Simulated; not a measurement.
# Computed properties of ZrSe₂

ZrSe2:
```
ZrSe2
1.0
    3.80057     0.00000     0.00000
   -1.90029     3.29139     0.00000
    0.00000     0.00000     6.89048
Zr Se
1 2
Cartesian
  0.00000   0.00000   0.00000
  0.00000   2.19426   1.58176
  1.90029   1.09713   5.30873
```

Space group P-3m1 (No. 164), CdI2 type; conventional cell a = 3.801 Å, b = 3.801 Å, c = 6.890 Å, α = 90.00°, β = 90.00°, γ = 120.00°.

Method: the unnamed program at the PBE level (PAW). Geometry: relaxed at this level of theory. Other levels are named where they apply.

Cell and energy:

| Item | Result |
|---|---|
| Volume per atom | 28.73 Å³ |
| Density | 4.80 g/cm³ |
| Formation energy from the elements (no fitted shifts) | -1.36 eV/atom |

Electronic structure:

| Quantity | Value |
|---|---|
| Band gap | 0.42 eV (indirect) |
| Valence-band maximum | at Γ |
| Conduction-band minimum | at L (3 equivalent valleys) |
| Smallest direct gap on the standard path | 1.11 eV |
| Electron effective mass | 0.21, 1.1, 3.0 mₑ (principal values) |
| Hole effective mass, band 1 of 2 at the edge | 0.29 along x, 6.9 along z (mₑ) |
| Hole effective mass, band 2 of 2 at the edge | 0.13 along x, 6.9 along z (mₑ) |

Measured values beside these (the calculation is for a static lattice, so differences also hold thermal and zero-point effects unless the basis says static lattice):

| quantity | measured | PBE | basis and source |
|---|---|---|---|
| gap (eV) | 1.18 | 0.42 (no spin–orbit coupling) | fundamental, indirect; temperature not stated; sources disagree; as given in Miłosz Rybak, Tomasz Woźniak, Magdalena Birowska et al., Nanomaterials (2022), arXiv:2210.12074 |
| a (Å) | 3.770 | 3.801 | temperature not stated; as given in Torbjörn Björkman, The Journal of Chemical Physics (2014), arXiv:1406.2436 |
| c (Å) | 6.122 | 6.890 | temperature not stated; as given in Torbjörn Björkman, The Journal of Chemical Physics (2014), arXiv:1406.2436 |

Symmetry was held in the PBE relaxation. The run is not spin-polarised. A crystal of weakly bound layers computed without a dispersion correction: the cell and the soft elastic constants depend strongly on that. The references are the lowest solids computed at this level, not always the standard phases. Spin–orbit coupling is left out wherever it is not named.

Potentials: the later of the program's two PAW sets.
